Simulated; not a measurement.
According to the unnamed program at the r²SCAN level (PAW), SnS in the orthorhombic phase (Pnma; Sn on 4c, S on 4c) relaxes to a = 8.435 Å, b = 3.907 Å, c = 6.260 Å. Sn has 3 nearest neighbours from 2.63 Å (trigonal pyramidal); S has 3 nearest neighbours from 2.63 Å (trigonal pyramidal). Against the elements it lies at -0.46 eV/atom, with no fitted shifts.

It is gapped at this level: 1.05 eV (indirect). HSE06 on the same cell gives 1.27 eV. Gap from r²SCAN with spin–orbit coupling: 1.04 eV. Electrons at the band edge weigh 0.33, 0.37, 0.71 mₑ (principal values). The hole mass is 0.42, 0.42, 0.60 mₑ (principal values).

The bulk modulus is 21.9 GPa. The elastic constants imply a Debye temperature near 194 K. Without the LO–TO term the highest mode at Γ lies at 272 cm^-1. Bader charges are Sn +1.01, S -1.01 e.

Measured, for comparison: gap (eV) 1.08 [compiled measured gap; temperature not stated; as given in Manish Kothakonda, Aaron D. Kaplan, Eric B. Isaacs et al., ACS Materials Au (2022), arXiv:2208.02841] against 1.05 (1.04 with spin–orbit coupling); HSE06 1.27. The calculation is for a static lattice.

The cell was relaxed with r²SCAN under the symmetry of its start. The volume moved by 53 % from the start of the relaxation. The references are the lowest solids computed at this level, not always the standard phases. Spin–orbit coupling is left out wherever it is not named.

Potentials: the later of the program's two PAW sets.
